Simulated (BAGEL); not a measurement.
# PBE0/cc-pVTZ (density fitting with qzvpp-jkfit) run of N2O (nitrous oxide)

Aim: the energy change on altering one bond length of N2O (nitrous oxide) at PBE0/cc-pVTZ (density fitting with qzvpp-jkfit), from 2 runs. 

Program for the calculation: BAGEL 1.2.2.

**Experimental background.**

NIST CCCBDB quotes, for the gas: dipole moment 0.17 D.

How close the calculation comes is told below.

## Step 1: The molecule

N2O: 3 atoms, total charge 0, spin state singlet. SMILES: `N#[N+][O-]`. The coordinates come from a PBE0-D4/def2-TZVP relaxation.

Bond lengths: N1–N2 1.118 Å, N2–O3 1.174 Å. Angles: N1–N2–O3 180.0°.

## Step 2: The energy at PBE0/cc-pVTZ (density fitting with qzvpp-jkfit)

dft.json

```json
{ "bagel": [

{
  "title": "molecule",
  "basis": "cc-pvtz.json",
  "df_basis": "qzvpp-jkfit",
  "angstrom": true,
  "geometry": [
    { "atom": "N", "xyz": [   -0.511700,    1.001300,   -0.167900 ] },
    { "atom": "N", "xyz": [   -0.008400,    0.016500,   -0.002800 ] },
    { "atom": "O", "xyz": [    0.520100,   -1.017800,    0.170700 ] }
  ]
},
{ "title": "ks", "xc_func": "pbe0" },
{ "title": "print", "file": "orbitals.molden", "orbitals": true }

]}
```

The basis set cc-pVTZ is read from a file made from the Basis Set Exchange's data (not shown).

Run with:

```bash
$ BAGEL_NUM_THREADS=1 BAGEL dft.json > dft.out
```

Log:

```text
* using 1 threads per process

  ===============================================================
  ===============================================================

  *** Geometry ***

  { "atom" : "N", "xyz" : [     -0.966973,      1.892183,     -0.317285 ] },
  { "atom" : "N", "xyz" : [     -0.015874,      0.031180,     -0.005291 ] },
  { "atom" : "O", "xyz" : [      0.982847,     -1.923363,      0.322576 ] },

  Number of auxiliary basis functions:      231

  Since a DF basis is specified, we compute 2- and 3-index integrals:
    o Being stored without compression. Storage requirement is 0.015 GB

  Number of basis functions:       90
  Number of electrons      :       22

    * METHOD: MOLECULE                             0.07

  *** Kohn-Sham DFT ***

    * Removing 3874 points whose weight is below 1.00e-10
    * Grid points: 40844

  === Nuclear Repulsion ===
    61.3478617300

       - DIIS with orbital gradients will be used.

  === KS iteration (pbe0 / cc-pvtz.json) ===
      0       -150.66635723          0.18033070           0.13
      1       -140.79429144          0.19795535           0.11
      2       -155.57441550          0.26305308           0.10
      3       -172.25479849          0.14923890           0.10
      4       -179.39568972          0.11373766           0.10
      5       -182.85662054          0.07776831           0.10
      6       -183.03319443          0.07075100           0.10
      7       -182.74752850          0.07954261           0.10
      8       -184.44835958          0.01741443           0.10
      9       -184.53559235          0.00231152           0.11
     10       -184.53669369          0.00089080           0.10
     11       -184.53687253          0.00042200           0.10
     12       -184.53691651          0.00003031           0.10
     13       -184.53691698          0.00000651           0.10
     14       -184.53691699          0.00000192           0.10
     15       -184.53691699          0.00000042           0.10
     16       -184.53691699          0.00000005           0.11
     17       -184.53691699          0.00000003           0.10
     18       -184.53691699          0.00000001           0.10
     19       -184.53691699          0.00000000           0.10
    * SCF iteration converged.

    * Permanent dipole moment:
           (    0.000298,    -0.000631,     0.000132) a.u.

    * METHOD: KS                                   2.24

    * METHOD: PRINT                                0.02

  ===============================================================
```

Wall time 2.5 s (1 thread of Arm Neoverse V1, shared host); peak memory 0.2 GiB.

## Step 3: The distorted shape at the same level

input.json

```json
{ "bagel": [

{
  "title": "molecule",
  "basis": "cc-pvtz.json",
  "df_basis": "qzvpp-jkfit",
  "angstrom": true,
  "geometry": [
    { "atom": "N", "xyz": [      -1.145919,       2.242498,      -0.376106 ] },
    { "atom": "N", "xyz": [      -0.642619,       1.257698,      -0.211006 ] },
    { "atom": "O", "xyz": [       0.520100,      -1.017800,       0.170700 ] }
  ]
},

{
  "title": "ks",
  "xc_func": "pbe0"
},

{
  "title": "print",
  "file": "orbitals.molden",
  "orbitals": true
}

]}
```

The basis set cc-pVTZ is read from a file made from the Basis Set Exchange's data (not shown).

Run with:

```bash
$ BAGEL_NUM_THREADS=1 BAGEL input.json > input.out
```

Log:

```text
* using 1 threads per process

  ===============================================================
  ===============================================================

  *** Geometry ***

  { "atom" : "N", "xyz" : [     -2.165473,      4.237707,     -0.710737 ] },
  { "atom" : "N", "xyz" : [     -1.214374,      2.376705,     -0.398744 ] },
  { "atom" : "O", "xyz" : [      0.982847,     -1.923363,      0.322576 ] },

  Number of auxiliary basis functions:      231

  Since a DF basis is specified, we compute 2- and 3-index integrals:
    o Being stored without compression. Storage requirement is 0.015 GB

  Number of basis functions:       90
  Number of electrons      :       22

    * METHOD: MOLECULE                             0.07

  *** Kohn-Sham DFT ***

    * Removing 2813 points whose weight is below 1.00e-10
    * Grid points: 41905

  === Nuclear Repulsion ===
    42.6631025174

       - DIIS with orbital gradients will be used.

  === KS iteration (pbe0 / cc-pvtz.json) ===
      0       -148.89102005          0.15429292           0.12
      1       -137.28250836          0.12250568           0.10
      2       -146.95932874          0.16169228           0.10
      3       -161.92616773          0.09623318           0.10
      4       -179.15960311          0.08281854           0.10
      5       -183.30982642          0.06688000           0.10
      6       -183.95097766          0.02819075           0.10
      7       -184.30840591          0.00851246           0.11
      8       -184.32440763          0.00643170           0.10
      9       -184.34969225          0.00183715           0.10
     10       -184.35118407          0.00062346           0.10
     11       -184.35147641          0.00011256           0.10
     12       -184.35148469          0.00008122           0.10
     13       -184.35148597          0.00002416           0.10
     14       -184.35148611          0.00000624           0.10
     15       -184.35148614          0.00000096           0.09
     16       -184.35148614          0.00000032           0.10
     17       -184.35148614          0.00000012           0.10
     18       -184.35148614          0.00000004           0.10
     19       -184.35148614          0.00000004           0.10
     20       -184.35148614          0.00000002           0.10
     21       -184.35148614          0.00000002           0.10
     22       -184.35148614          0.00000001           0.10
    * SCF iteration converged.

    * Permanent dipole moment:
           (    0.125308,    -0.245228,     0.041131) a.u.

    * METHOD: KS                                   2.47

    * METHOD: PRINT                                0.02

  ===============================================================
```

Wall time 2.7 s (1 thread of Arm Neoverse V1, shared host); peak memory 0.2 GiB.

## Step 4: What came out

Level: PBE0/cc-pVTZ (density fitting with qzvpp-jkfit).

| quantity | value |
| --- | --- |
| first shape: total energy | -184.53692 Eh |
| first shape: dipole moment | 0.00 D |
| first shape: HOMO energy | -9.75 eV |
| first shape: LUMO energy | -0.07 eV |
| first shape: HOMO–LUMO gap | 9.68 eV |
| distorted shape: total energy | -184.35149 Eh |
| distorted shape: dipole moment | 0.71 D |
| distorted shape: HOMO energy | -9.87 eV |
| distorted shape: LUMO energy | -6.76 eV |
| distorted shape: HOMO–LUMO gap | 3.12 eV |
| energy change with the N2–O3 bond stretched from 1.174 to 2.584 Å | 5.046 eV |

What this shows: One bond (distorted shape) is far stretched, which a spin-restricted single reference describes badly; a broken-symmetry solution may lie lower. With the N2–O3 bond stretched from 1.174 to 2.584 Å the energy rises by 5.05 eV (487 kJ/mol). A restricted reference can't describe the breaking bond well at this length. The measured dipole moment is 0.17 D (NIST CCCBDB); the computed value is 0.17 D (99 %) too low.
